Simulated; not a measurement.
System: wurtzite BeO. Method: HSE06 form with 10 % exact exchange (PAW).

Numerical settings: plane-wave cutoff 460 eV, 12×12×6 k mesh (along the axes of the cell as run), Fermi–Dirac smearing 0.01 eV, scalar-relativistic PAW data made under PBE.

Cell (relaxed with PBEsol):

```
CELL_PARAMETERS angstrom
      2.69280     0.00000     0.00000
     -1.34640     2.33204     0.00000
      0.00000     0.00000     4.37277
ATOMIC_POSITIONS crystal
  Be 0.33333 0.66667 0.99989
  Be 0.66667 0.33333 0.49989
  O  0.33333 0.66667 0.37761
  O  0.66667 0.33333 0.87761
```

Q: Give the computed band gap.

A: 
* **band gap**: 8.41 eV (on the SCF k mesh) (direct)

Measured, for comparison: band gap 11.29 eV (zero-point renormalisation of 699 meV (computed, non-adiabatic AHC, without the lattice-expansion part) added back here; inputs from Miglio et al. (2020), arXiv:2011.12765). Computed (rounded) less measured: band gap -2.88 eV.

Note: cell and atoms aren't relaxed at this level (pressure 2.0 GPa).

Static lattice: no zero-point or thermal effects.

The result took around 2.2 core-minutes (rough).

The program is a quantum-chemistry and plane-wave code.
